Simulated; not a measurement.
MgS (rock salt, Fm-3m), PBEsol (plane waves, PAW), all energies at zero smearing, with the estimated change up to a 700 eV cutoff added, with one set of potentials and settings (totals compare only within such a set). Cell of 2 atoms (1 Mg, 1 S): -2799.920 eV.

| element | reference phase | E (eV/atom) |
|---|---|---|
| Mg | P6_3/mmc, 2 atoms in the cell | -1912.0525 |
| S | Fddd, 32 atoms in the cell | -884.8925 |

Formation energy per atom, worked out: (-2799.920 − 1×(-1912.0525) − 1×(-884.8925))/2 = -1.487 eV/atom (-143 kJ per mol of atoms), at 0 K, without zero-point energy or fitted corrections.

Measured, for comparison: ΔH_f (eV/atom) -1.79 [room temperature; 298 K; as given in Yubo Zhang, Daniil A. Kitchaev, Julia Yang et al., npj Computational Materials (2018), doi:10.1038/s41524-018-0065-z] against -1.49. The calculation is for a static lattice.

The cell was relaxed with PBEsol under the symmetry of its start; phonons on a q-mesh show no instability. The references are the lowest solids computed at this level, not always the standard phases.

Potentials: the earlier of the program's two PAW sets. The files were generated under PBE; for other functionals the program regenerates the frozen cores, and for LDA and PBEsol the local potential too.
